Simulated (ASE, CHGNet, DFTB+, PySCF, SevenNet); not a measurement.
Cohesive energy of diamond: levels of theory against measurement

Reference value: 7.55 eV/atom (measured, static lattice: zero-point vibration energy added; as tabulated in Mejia-Rodriguez and Trickey (2018), arXiv:1807.09216).

Q: What do EMT (set for H, C, N, O), DFTB cp2k-nonscc, CHGNet 0.3.0, SevenNet-l3i5, PBE, Hartree–Fock, MP2, CCSD, CCSD(T) give, and how far is each from the reference?

A: 
```tsv
level (code)	value (eV/atom)	cell (Å³/atom)	error (eV/atom)
EMT (set for H, C, N, O) (ASE)	3.43	4.47	-4.12
DFTB cp2k-nonscc (DFTB+)	9.26	5.68	+1.71
CHGNet 0.3.0	6.87	5.70	-0.68
SevenNet-l3i5	7.19	5.69	-0.36
PBE (PySCF)	7.72 ± 0.04	5.70	+0.17
Hartree–Fock (PySCF)	5.36 ± 0.1	5.59	-2.19
MP2 (PySCF)	8.10 ± 0.1	5.53	+0.55
CCSD (PySCF)	7.53 ± 0.1	5.55	-0.02
CCSD(T) (PySCF)	7.69 ± 0.1	5.60	+0.14
```

Leaving aside EMT (set for H, C, N, O) (doubt noted below), DFTB cp2k-nonscc (doubt noted below), CHGNet 0.3.0 (doubt noted below), SevenNet-l3i5 (doubt noted below): Of the ranked levels CCSD (-0.02 eV/atom) comes nearest by its printed value, but its bar overlaps that of CCSD(T), so the order of these two is not settled. Among them Hartree–Fock (-2.19 eV/atom) misses by most. Within 0.3 eV/atom: PBE, CCSD, CCSD(T).

A ± on a computed value is a rough bar: the spread of its extrapolation, a floor set from checks against published values, or a statistical error. EMT (set for H, C, N, O): the source marks these parameters as not for serious use. DFTB cp2k-nonscc: the free atoms are run in the same model without spin. DFTB cp2k-nonscc: this tight-binding set is not self-consistent in the charges. CHGNet 0.3.0, SevenNet-l3i5: free atoms can lie outside what these potentials were trained on. Each level is taken at its own relaxed cell.

Empirical potentials (EMT (set for H, C, N, O)) are fitted to chosen data: where that held the value shown, agreement is built in, and what lay outside the fit can be far off. Machine-learned potentials (CHGNet 0.3.0, SevenNet-l3i5) are trained on DFT data: a solid inside that data is no test of them.

Differences are worked out from the printed values.
